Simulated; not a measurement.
According to LDA in a plane-wave PAW code, C in the diamond structure (Fd-3m) relaxes to a = 3.531 Å. C has 4 nearest neighbours from 1.53 Å (tetrahedral).

The Kohn–Sham gap is 4.17 eV (indirect). The valence maximum lies at Γ and the conduction minimum on the Γ–X line, 73 % of the way from Γ (6 equivalent valleys).

Measured, for comparison: gap (eV) 5.48 [0 K or low temperature; as given in arXiv:1206.3780] against 4.17; a (Å) 3.553 [static lattice; 0 K; as given in Daniel Mejia-Rodriguez, S. B. Trickey, Physical review. B. (2018), arXiv:1807.09216] against 3.531. The calculation is for a static lattice.

The LDA relaxation kept the symmetry of its start.

Potentials: the earlier of the program's two PAW sets. The files were generated under PBE; for other functionals the program regenerates the frozen cores, and for LDA and PBEsol the local potential too.
